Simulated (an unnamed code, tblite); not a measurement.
# The cluster LiCoO₂: spin-state energies by level

Aim: set other spin states of the cluster LiCoO₂ against its singlet, on many levels of theory.

The runs use the unnamed code, Gaussian basis; as each input shows.

The runs, in order: triplet, relaxed (GFN1-xTB, GFN2-xTB, PBE0-D4/def2-TZVP, PBE-D4/def2-TZVP, r2SCAN-D4/def2-TZVP, ωB97X-V/def2-TZVP, B2PLYP/def2-TZVP, B97M-V/def2-TZVP, HSE06-D4/def2-TZVP, ωB97M-V/def2-TZVP, MP2/def2-TZVP, RPA/def2-TZVP); quintet, relaxed (GFN1-xTB, GFN2-xTB, PBE0-D4/def2-TZVP, PBE-D4/def2-TZVP, r2SCAN-D4/def2-TZVP, ωB97X-V/def2-TZVP, B2PLYP/def2-TZVP, B97M-V/def2-TZVP, HSE06-D4/def2-TZVP, ωB97M-V/def2-TZVP, CCSD(T)/def2-TZVPP, MP2/def2-TZVP, RPA/def2-TZVP); broken-symmetry singlet, at the geometry of the singlet (PBE0-D4/def2-TZVP, PBE-D4/def2-TZVP, r2SCAN-D4/def2-TZVP); the singlet's energies come from earlier runs.

2 further runs of the same task are left out: 2 that didn't finish. Runs told in other sessions of the task aren't counted.

**1. The relaxed structure**

The geometry is that of the singlet, from an earlier relaxation (PBE0-D4/def2-TZVP). At that level it is the lowest of the isomers that a small search found.

4 atoms, charge 0, spin multiplicity 1.

Atoms are counted from 1 here; the program's logs count them from 0.

Bond lengths: Li1–O3 1.919 Å, Li1–O4 1.919 Å, Co2–O3 1.605 Å, Co2–O4 1.605 Å. Angles: O3–Li1–O4 89.8°, O3–Co2–O4 115.1°, Li1–O3–Co2 77.6°, Li1–O4–Co2 77.6°.

No spin-orbit coupling is included.

**2. Relaxing the triplet**

Contents of in.yaml:

```yaml
crystal:
  periodic: [false, false, false]
  atoms:
    - {symbol: Li, position_ang: [-0.425240, -1.138120, 0.219718]}
    - {symbol: Co, position_ang: [0.339483, 0.908580, -0.175369]}
    - {symbol: O, position_ang: [1.260607, -0.397654, -0.319713]}
    - {symbol: O, position_ang: [-1.174850, 0.627194, 0.275364]}
basis:
  gaussian: {orbitals: def2-TZVP}
magnetization: {spin_polarized: true, initial_magnetization: 2}
hamiltonian: {xc: pbe0, dispersion: d4}
scf: {lower_state_search: "off"}
output: {orbitals: {seedname: orbitals}}
relax: {f_tol: 0.02, max_steps: 100}
```

Run with:

```
dft run in.yaml --threads 4 --pin off --events-out ev --progress --plain --max-ram 3916MiB
```

The log of the run, shortened:

```text
Functional definition: PBE0
  name "PBE0"
  cite "Adamo & Barone, J. Chem. Phys. 110, 6158 (1999) doi:10.1063/1.478522"
  cite "Perdew, Burke & Ernzerhof, Phys. Rev. Lett. 77, 3865 (1996) doi:10.1103/PhysRevLett.77.3865"
  parent pbe
[...]
966 factors; their error is unknown
[...]
mean field -41916.49339058 eV, -1540.4027200840 hartree, gradient 2.6e-6 eV, S^2 2.052111; 0 other end points of the search recorded, 0 dependent functions left out
[...]
reference -41916.49342956 eV, -1540.4027215167 hartree; 24, 22 occupied and 97, 99 virtual orbitals, 966 factors
[...]
relax step   5: F+E_penalty+E_count = -41916.70463423 eV  Δ(F+E_penalty+E_count) = -1.409e-3 eV  max|allowed force component| = 1.169e-2 eV/Å  Δτ_max = 0.0145 Å  (50 SCF iters, accepted)
Total energy: -41916.70467323 eV, -1540.4104845783 hartree
Atom 0 at    -0.428351    -1.142941     0.215288 Å, force    -0.004446    -0.011689     0.001933 eV/Å
Atom 1 at     0.367562     0.995964    -0.210943 Å, force     0.000978     0.002813    -0.000843 eV/Å
Atom 2 at     1.197882    -0.417795    -0.287435 Å, force    -0.003203     0.006515     0.000661 eV/Å
Atom 3 at    -1.137094     0.564771     0.283091 Å, force     0.006671     0.002360    -0.001751 eV/Å
Dipole moment:    -0.116513    -0.277835     0.001639 e Å
Checks for a lower state left out: stability, starts, cluster_reference, orbital_swaps, neighbouring_geometries, increment
```

It took 12 s on 4 threads of Arm Neoverse V2, shared host.

Along the way: (the energy doesn't fall at every step)

| step | energy from step 1 (eV) | largest force component (eV/Å) |
| --- | --- | --- |
| 1 | 0.0000 | 2.2939 |
| 2 | -0.0886 | 1.3193 |
| 3 | -0.1570 | 0.1534 |
| 4 | -0.1558 | 0.0865 |
| 5 | -0.1584 | 0.0117 |

Distances of close pairs at the start and the end, largest changes first:

| bond | before (Å) | after (Å) | change (Å) |
| --- | --- | --- | --- |
| Li1–Co2 | 2.220 | 2.322 | +0.101 |
| Li1–O3 | 1.919 | 1.850 | -0.068 |
| Li1–O4 | 1.919 | 1.850 | -0.068 |
| Co2–O3 | 1.605 | 1.641 | +0.036 |
| Co2–O4 | 1.605 | 1.641 | +0.036 |

**3. Triplet, GFN1-xTB**

Tight binding, by tblite at 300 K electronic temperature and without a spin-polarisation term:

```python
tblite.interface.Calculator('GFN1-xTB', numbers, positions, charge=0, uhf=2).singlepoint()
```

Energy -358.5038 eV.

**4. Triplet, GFN2-xTB**

Tight binding, by tblite at 300 K electronic temperature and without a spin-polarisation term:

```python
tblite.interface.Calculator('GFN2-xTB', numbers, positions, charge=0, uhf=2).singlepoint()
```

Energy -326.7094 eV.

**5. Triplet, PBE0-D4/def2-TZVP**

start.molden holds the orbitals of an earlier run on this state, given as this run's starting guess.

Contents of in.yaml:

```yaml
crystal:
  periodic: [false, false, false]
  atoms:
    - {symbol: Li, position_ang: [-0.428351, -1.142941, 0.215288]}
    - {symbol: Co, position_ang: [0.367562, 0.995964, -0.210943]}
    - {symbol: O, position_ang: [1.197882, -0.417795, -0.287435]}
    - {symbol: O, position_ang: [-1.137094, 0.564771, 0.283091]}
basis:
  gaussian: {orbitals: def2-TZVP, initial_orbitals: start.molden}
magnetization: {spin_polarized: true, initial_magnetization: 2}
hamiltonian: {xc: pbe0, dispersion: d4}
output: {orbitals: {seedname: orbitals}}
```

The command is unchanged.

The log of the run, shortened:

```text
Functional definition: PBE0
  name "PBE0"
  cite "Adamo & Barone, J. Chem. Phys. 110, 6158 (1999) doi:10.1063/1.478522"
  cite "Perdew, Burke & Ernzerhof, Phys. Rev. Lett. 77, 3865 (1996) doi:10.1103/PhysRevLett.77.3865"
  parent pbe
[...]
966 factors; their error is unknown
[...]
mean field -41916.65139838 eV, -1540.4085267638 hartree, gradient 4.7e-6 eV, S^2 2.069902; 6 other end points of the search recorded, 0 dependent functions left out
reference -41916.65143738 eV, -1540.4085281970 hartree; 24, 22 occupied and 97, 99 virtual orbitals, 966 factors
Total energy: -41916.70467322 eV, -1540.4104845781 hartree
```

Wall time 12 s (4 threads of Arm Neoverse V2, shared host).

HOMO -6.39 eV, LUMO -2.67 eV (over both spins); ⟨S²⟩ 2.070 (pure: 2.00); the next solution that the search met lies 0.004 eV higher.

**6. Triplet, PBE-D4/def2-TZVP**

Changes to in.yaml since step 5:

```diff
@@ -10,3 +10,4 @@
 magnetization: {spin_polarized: true, initial_magnetization: 2}
-hamiltonian: {xc: pbe0, dispersion: d4}
+hamiltonian: {xc: pbe, dispersion: d4}
+scf: {omitted_lower_state_checks: [starts]}
 output: {orbitals: {seedname: orbitals}}
```

The command is unchanged.

The log of the run, shortened:

```text
Functional definition: PBE
  name "PBE"
  cite "Perdew, Burke & Ernzerhof, Phys. Rev. Lett. 77, 3865 (1996) doi:10.1103/PhysRevLett.77.3865"
  parent pbe
[...]
885 factors; their error is unknown
[...]
mean field -41918.09867807 eV, -1540.4617133113 hartree, gradient 6.7e-6 eV, S^2 2.015024; 0 other end points of the search recorded, 0 dependent functions left out
reference -41918.09872836 eV, -1540.4617151594 hartree; 24, 22 occupied and 97, 99 virtual orbitals, 885 factors
Total energy: -41918.16306432 eV, -1540.4640794623 hartree
Checks for a lower state left out: starts
```

Run time: 3.7 s. Hardware: 4 threads of Arm Neoverse V2, shared host.

From the report: HOMO -4.52 eV, LUMO -4.12 eV (over both spins); ⟨S²⟩ 2.015 (pure: 2.00).

**7. Triplet, r2SCAN-D4/def2-TZVP**

Changes to in.yaml since step 6:

```diff
@@ -10,3 +10,3 @@
 magnetization: {spin_polarized: true, initial_magnetization: 2}
-hamiltonian: {xc: pbe, dispersion: d4}
+hamiltonian: {xc: r2scan, dispersion: d4}
 scf: {omitted_lower_state_checks: [starts]}
```

Launched as before.

The log of the run, shortened:

```text
Functional definition: r2SCAN
  name "r2SCAN"
  cite "Furness, Kaplan, Ning, Perdew & Sun, J. Phys. Chem. Lett. 11, 8208 (2020) doi:10.1021/acs.jpclett.0c02405"
  cite "Furness, Kaplan, Ning, Perdew & Sun, J. Phys. Chem. Lett. 11, 9248 (2020) doi:10.1021/acs.jpclett.0c03077"
  parent r2scan
[...]
885 factors; their error is unknown
[...]
mean field -41926.36206476 eV, -1540.7653871709 hartree, gradient 7.3e-6 eV, S^2 2.032620; 0 other end points of the search recorded, 0 dependent functions left out
reference -41926.36208937 eV, -1540.7653880755 hartree; 24, 22 occupied and 97, 99 virtual orbitals, 885 factors
Total energy: -41926.37524890 eV, -1540.7658716792 hartree
Checks for a lower state left out: starts
```

It took 11 s on 4 threads of Arm Neoverse V2, shared host.

HOMO -4.94 eV, LUMO -3.71 eV (over both spins); ⟨S²⟩ 2.033 (pure: 2.00).

**8. Triplet, ωB97X-V/def2-TZVP**

Changes to in.yaml since step 7:

```diff
@@ -10,3 +10,3 @@
 magnetization: {spin_polarized: true, initial_magnetization: 2}
-hamiltonian: {xc: r2scan, dispersion: d4}
+hamiltonian: {xc: {name: wB97X-V}}
 scf: {omitted_lower_state_checks: [starts]}
```

Same command.

The log of the run, shortened:

```text
Functional definition: wB97X-V
  name "wB97X-V"
  cite "Mardirossian & Head-Gordon, Phys. Chem. Chem. Phys. 16, 9904 (2014) doi:10.1039/C3CP54374A"
  cite "Becke, J. Chem. Phys. 107, 8554 (1997) doi:10.1063/1.475007"
  cite "Vydrov & Van Voorhis, J. Chem. Phys. 133, 244103 (2010) doi:10.1063/1.3521275"
[...]
      + integral(e_c_pw_opposite_spin*poly(b97_u_opposite, cos0, cos1)) + vv10(b, c)
[...]
951 factors; their error is unknown
186 factors; integrals over basis functions are off by at most 1.9e-5 eV
[...]
mean field -41921.92535473 eV, -1540.6023410848 hartree, gradient 5.4e-6 eV, S^2 2.049400; 0 other end points of the search recorded, 0 dependent functions left out
reference -41921.92535237 eV, -1540.6023409979 hartree; 24, 22 occupied and 97, 99 virtual orbitals, 951 factors
Total energy: -41921.92535237 eV, -1540.6023409979 hartree
Checks for a lower state left out: starts
```

Run time: 21 s. Hardware: 4 threads of Arm Neoverse V2, shared host; peak memory 0.58 GiB.

Report: HOMO -8.87 eV, LUMO -0.29 eV (over both spins); ⟨S²⟩ 2.049 (pure: 2.00).

**9. Triplet, B2PLYP/def2-TZVP**

Changes to in.yaml since step 8:

```diff
@@ -10,4 +10,3 @@
 magnetization: {spin_polarized: true, initial_magnetization: 2}
-hamiltonian: {xc: {name: wB97X-V}}
+hamiltonian: {xc: {name: B2PLYP}}
 scf: {omitted_lower_state_checks: [starts]}
-output: {orbitals: {seedname: orbitals}}
```

Same command.

The log of the run, shortened:

```text
Functional definition: B2PLYP
  name "B2PLYP"
  cite "Grimme, J. Chem. Phys. 124, 034108 (2006) doi:10.1063/1.2148954"
  cite "Becke, Phys. Rev. A 38, 3098 (1988) doi:10.1103/PhysRevA.38.3098"
  cite "Lee, Yang & Parr, Phys. Rev. B 37, 785 (1988) doi:10.1103/PhysRevB.37.785"
[...]
995 factors; integrals over basis functions are off by at most 7.2e-4 eV
[...]
mean field -41909.12175710 eV, -1540.1318175504 hartree, gradient 3.8e-8 eV, S^2 2.388976; 0 other end points of the search recorded, 0 dependent functions left out
7 core orbitals not correlated: weight in the atoms' cores, before any rotation towards them, 1.000 or more for the frozen orbitals, at most 0.000 for the correlated occupied ones
reference -41909.12190781 eV, -1540.1318230887 hartree; 17, 15 occupied and 97, 99 virtual orbitals, 995 factors
second order -38.55196613 eV of doubles, -0.00000000 eV of singles
Total energy: -41919.53093866 eV, -1540.5143479171 hartree
Checks for a lower state left out: starts
```

It took 15 s on 4 threads of Arm Neoverse V2, shared host.

Report: ⟨S²⟩ 2.389 (pure: 2.00). Doubts: spin contamination.

**10. Triplet, B97M-V/def2-TZVP**

Changes to in.yaml since step 9:

```diff
@@ -10,3 +10,4 @@
 magnetization: {spin_polarized: true, initial_magnetization: 2}
-hamiltonian: {xc: {name: B2PLYP}}
+hamiltonian: {xc: {name: B97M-V}}
 scf: {omitted_lower_state_checks: [starts]}
+output: {orbitals: {seedname: orbitals}}
```

The command is unchanged.

The log of the run, shortened:

```text
Functional definition: B97M-V
  name "B97M-V"
  cite "Mardirossian & Head-Gordon, J. Chem. Phys. 142, 074111 (2015) doi:10.1063/1.4907719"
  cite "Becke, J. Chem. Phys. 107, 8554 (1997) doi:10.1063/1.475007"
  cite "Vydrov & Van Voorhis, J. Chem. Phys. 133, 244103 (2010) doi:10.1063/1.3521275"
  # Of w^i u^j: cxij and so on, Table III.
[...]
  gx(w, u) = cx00 + cx01*u + cx02*u^2 + (cx10 + cx11*u)*w
[...]
      + integral(e_c_pw_mod_opposite_spin*gos(b97_w_opposite, b97_u_opposite)) + vv10(b, c)
[...]
885 factors; their error is unknown
[...]
mean field -41919.68629787 eV, -1540.5200572629 hartree, gradient 6.9e-6 eV, S^2 2.051097; 0 other end points of the search recorded, 0 dependent functions left out
reference -41919.68637632 eV, -1540.5200601460 hartree; 24, 22 occupied and 97, 99 virtual orbitals, 885 factors
Total energy: -41919.68637632 eV, -1540.5200601460 hartree
Checks for a lower state left out: starts
```

Run time: 23 s. Hardware: 4 threads of Arm Neoverse V2, shared host.

Report: HOMO -4.97 eV, LUMO -3.57 eV (over both spins); ⟨S²⟩ 2.051 (pure: 2.00).

**11. Triplet, HSE06-D4/def2-TZVP**

Changes to in.yaml since step 10:

```diff
@@ -10,3 +10,3 @@
 magnetization: {spin_polarized: true, initial_magnetization: 2}
-hamiltonian: {xc: {name: B97M-V}}
+hamiltonian: {xc: hse06, dispersion: d4}
 scf: {omitted_lower_state_checks: [starts]}
```

Launched as before.

The log of the run, shortened:

```text
Functional definition: HSE06
  name "HSE06"
  cite "Heyd, Scuseria & Ernzerhof, J. Chem. Phys. 118, 8207 (2003) doi:10.1063/1.1564060"
  cite "Krukau, Vydrov, Izmaylov & Scuseria, J. Chem. Phys. 125, 224106 (2006) doi:10.1063/1.2404663"
  cite "Heyd & Scuseria, J. Chem. Phys. 120, 7274 (2004) doi:10.1063/1.1668634"
  cite "Ernzerhof & Perdew, J. Chem. Phys. 109, 3313 (1998) doi:10.1063/1.476928"
[...]
966 factors; their error is unknown
68 factors; integrals over basis functions are off by at most 2.9e-6 eV
[...]
mean field -41916.31922055 eV, -1540.3963194535 hartree, gradient 3.6e-6 eV, S^2 2.070208; 0 other end points of the search recorded, 0 dependent functions left out
reference -41916.31927247 eV, -1540.3963213615 hartree; 24, 22 occupied and 97, 99 virtual orbitals, 966 factors
Total energy: -41916.36916918 eV, -1540.3981550318 hartree
Checks for a lower state left out: starts
```

Wall time 5.5 s (4 threads of Arm Neoverse V2, shared host).

HOMO -5.97 eV, LUMO -3.05 eV (over both spins); ⟨S²⟩ 2.070 (pure: 2.00).

**12. Triplet, ωB97M-V/def2-TZVP**

Changes to in.yaml since step 11:

```diff
@@ -10,3 +10,3 @@
 magnetization: {spin_polarized: true, initial_magnetization: 2}
-hamiltonian: {xc: hse06, dispersion: d4}
+hamiltonian: {xc: {name: wB97M-V}}
 scf: {omitted_lower_state_checks: [starts]}
```

Same command.

The log of the run, shortened:

```text
Functional definition: wB97M-V
  name "wB97M-V"
  cite "Mardirossian & Head-Gordon, J. Chem. Phys. 144, 214110 (2016) doi:10.1063/1.4952647"
  cite "Becke, J. Chem. Phys. 107, 8554 (1997) doi:10.1063/1.475007"
  cite "Vydrov & Van Voorhis, J. Chem. Phys. 133, 244103 (2010) doi:10.1063/1.3521275"
  # Of w^i u^j: cxij and so on, Table III.
[...]
  gx(w, u) = 1 - cx + cx01*u + cx10*w
[...]
951 factors; their error is unknown
186 factors; integrals over basis functions are off by at most 1.9e-5 eV
[...]
mean field -41924.37362773 eV, -1540.6923134578 hartree, gradient 8.4e-6 eV, S^2 2.061294; 0 other end points of the search recorded, 0 dependent functions left out
reference -41924.37368977 eV, -1540.6923157379 hartree; 24, 22 occupied and 97, 99 virtual orbitals, 951 factors
Total energy: -41924.37368977 eV, -1540.6923157379 hartree
Checks for a lower state left out: starts
```

Wall time 26 s (4 threads of Arm Neoverse V2, shared host); peak memory 0.63 GiB.

Report: HOMO -8.95 eV, LUMO -0.39 eV (over both spins); ⟨S²⟩ 2.061 (pure: 2.00).

**13. Triplet, MP2/def2-TZVP**

Changes to in.yaml since step 12:

```diff
@@ -10,3 +10,3 @@
 magnetization: {spin_polarized: true, initial_magnetization: 2}
-hamiltonian: {xc: {name: wB97M-V}}
+correlation: {method: mp2}
 scf: {omitted_lower_state_checks: [starts]}
```

The command is unchanged.

The log of the run, shortened:

```text
Functional definition: HF
  name "HF"
  cite "Fock, Z. Phys. 61, 126 (1930) doi:10.1007/BF01340294"
  parent pbe
[...]
995 factors; integrals over basis functions are off by at most 7.2e-4 eV
[...]
mean field -41866.82800263 eV, -1538.5775507414 hartree, gradient 6.3e-9 eV, S^2 2.867727; 0 other end points of the search recorded, 0 dependent functions left out
7 core orbitals not correlated: weight in the atoms' cores, before any rotation towards them, 1.000 or more for the frozen orbitals, at most 0.000 for the correlated occupied ones
reference -41866.82800263 eV, -1538.5775507414 hartree; 17, 15 occupied and 97, 99 virtual orbitals, 995 factors
second order -27.79089278 eV of doubles, -0.00000000 eV of singles
Total energy: -41894.61889541 eV, -1539.5988472139 hartree
Checks for a lower state left out: starts
```

Run time: 6 s. Hardware: 4 threads of Arm Neoverse V2, shared host.

Hartree-Fock HOMO -9.58 eV, LUMO 0.66 eV (over both spins); ⟨S²⟩ 2.868 (pure: 2.00). Doubts: spin contamination.

**14. Triplet, RPA/def2-TZVP**

Changes to in.yaml since step 13:

```diff
@@ -10,4 +10,4 @@
 magnetization: {spin_polarized: true, initial_magnetization: 2}
-correlation: {method: mp2}
+hamiltonian: {xc: pbe}
+correlation: {method: rpa}
 scf: {omitted_lower_state_checks: [starts]}
-output: {orbitals: {seedname: orbitals}}
```

Launched as before.

The log of the run, shortened:

```text
Functional definition: PBE
  name "PBE"
  cite "Perdew, Burke & Ernzerhof, Phys. Rev. Lett. 77, 3865 (1996) doi:10.1103/PhysRevLett.77.3865"
  parent pbe
[...]
995 factors; integrals over basis functions are off by at most 7.2e-4 eV
[...]
mean field -41918.09865301 eV, -1540.4617123902 hartree, gradient 2.7e-6 eV, S^2 2.015023; 0 other end points of the search recorded, 0 dependent functions left out
7 core orbitals not correlated: weight in the atoms' cores, before any rotation towards them, 1.000 or more for the frozen orbitals, at most 0.000 for the correlated occupied ones
reference -41860.82922657 eV, -1538.3570997872 hartree; 17, 15 occupied and 97, 99 virtual orbitals, 995 factors
Total energy: -41907.56421980 eV, -1540.0745791102 hartree
Checks for a lower state left out: starts
```

Run time: 3.7 s. Hardware: 4 threads of Arm Neoverse V2, shared host.

Report: ⟨S²⟩ 2.015 (pure: 2.00).

[end of part 1 of 3]
